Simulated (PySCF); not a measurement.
# C2H6S (dimethyl sulfide): PBE/cc-pVDZ

Aim: the vertical ionisation energy of C2H6S (dimethyl sulfide) at PBE/cc-pVDZ, from 2 runs. 

The calculation is run with PySCF 2.14.0.

4 further runs of the same task are left out: 4 set aside as unsound or not needed.

**Measured values to compare with.**

From NIST CCCBDB, for the gas: dipole moment 1.5 D.

The results are compared with them further down.

### 1 The system as given

The species is C2H6S (9 atoms), meant as a singlet with charge 0. SMILES: `CSC`. Geometry: relaxed at PBE0-D4/def2-TZVP.

Bond lengths: C1–S2 1.795 Å, S2–C3 1.795 Å, C1–H4 1.092 Å, C1–H5 1.090 Å, C1–H6 1.092 Å, C3–H7 1.092 Å, C3–H8 1.090 Å, C3–H9 1.092 Å. Some angles: C1–S2–C3 99.4°, S2–C1–H4 111.2°, S2–C1–H5 107.2°, S2–C1–H6 111.2°, S2–C3–H7 111.2°, S2–C3–H8 107.2°, S2–C3–H9 111.2°, H4–C1–H5 108.7°, H4–C1–H6 109.7°, H5–C1–H6 108.7°.

### 2 A single-point energy at PBE/cc-pVDZ

Input file mol.xyz:

```xyz
9

C     -0.474900     1.046900    -0.732500
S      0.826500    -0.185400    -0.836000
C      0.522600    -1.063400     0.700100
H     -1.461300     0.579200    -0.706700
H     -0.404700     1.666000    -1.627400
H     -0.347400     1.684100     0.145100
H     -0.474300    -1.508800     0.710500
H      1.262800    -1.861300     0.767400
H      0.639300    -0.403800     1.562500
```

Input file calc.py:

```python
from pyscf import gto, dft

mol = gto.M(
    atom='mol.xyz',
    spin=0,
    max_memory=1860,
    verbose=3,
    basis='cc-pvdz',
    charge=0,
)

mf = dft.RKS(mol)
mf.xc = 'pbe'
mf.conv_tol = 1e-10
mf.grids.level = 5
mf.kernel()
if not mf.converged:
    mf = mf.newton().run(mf.mo_coeff, mf.mo_occ)

e_tot = mf.e_tot
print('Final energy', e_tot)
```

Started as:

```sh
OMP_NUM_THREADS=1 python calc.py
```

The log of the run:

```text
converged SCF energy = -477.717658485659
Final energy -477.7176584856587
```

Run time: 14 s. Hardware: 1 thread of Arm Neoverse V1, shared host; peak memory 0.38 GiB.

### 3 The doublet cation at the same level

Input file start.xyz:

```xyz
9
C2H6S
C     -0.474900     1.046900    -0.732500
S      0.826500    -0.185400    -0.836000
C      0.522600    -1.063400     0.700100
H     -1.461300     0.579200    -0.706700
H     -0.404700     1.666000    -1.627400
H     -0.347400     1.684100     0.145100
H     -0.474300    -1.508800     0.710500
H      1.262800    -1.861300     0.767400
H      0.639300    -0.403800     1.562500
```

Input file run.py:

```python
from pyscf import gto, dft

molecule = gto.M(
    atom='start.xyz',
    spin=1,
    charge=1,
    verbose=3,
    basis='cc-pvdz',
    max_memory=1860,
)

ks = dft.UKS(molecule, xc='pbe')
ks.conv_tol = 1e-10
ks.grids.level = 5
ks.kernel()
if not ks.converged:
    ks = ks.newton().run(ks.mo_coeff, ks.mo_occ)

etot = ks.e_tot
print('Final energy', etot)
```

Started as:

```sh
OMP_NUM_THREADS=1 python run.py
```

The log of the run:

```text
WARN: HOMO -0.255124466269276 >= LUMO -0.255124466269275

converged SCF energy = -477.406992779373  <S^2> = 0.75261505  2S+1 = 2.0026133
Final energy -477.40699277937256
```

Wall time 26 s (1 thread of Arm Neoverse V1, shared host); peak memory 0.4 GiB.

### 4 Summary of results

Level: PBE/cc-pVDZ.

```
                                          quantity          value
                       singlet C2H6S: total energy  -477.71766 Eh
                      singlet C2H6S: dipole moment         1.47 D
                        singlet C2H6S: HOMO energy       -4.84 eV
                        singlet C2H6S: LUMO energy        0.56 eV
                      singlet C2H6S: HOMO–LUMO gap        5.39 eV
                      doublet cation: total energy  -477.40699 Eh
doublet cation: HOMO energy (highest over α and β)      -13.43 eV
 doublet cation: LUMO energy (lowest over α and β)      -11.97 eV
                              doublet cation: ⟨S²⟩          0.753
vertical ionisation energy (to the doublet cation)       8.454 eV
```

What this shows: The vertical ionisation energy comes to 8.45 eV (816 kJ/mol). −ε(HOMO) before ionisation, 4.84 eV, is 3.62 eV below this ionisation energy. At PBE/cc-pVDZ: Experiment gives 1.50 D for the dipole moment (NIST CCCBDB), so the computed value is 0.03 D (2.1 %) too low. Mulliken charges (doublet cation) run from -0.18 on C1 to +0.46 on S2; they depend strongly on the basis.
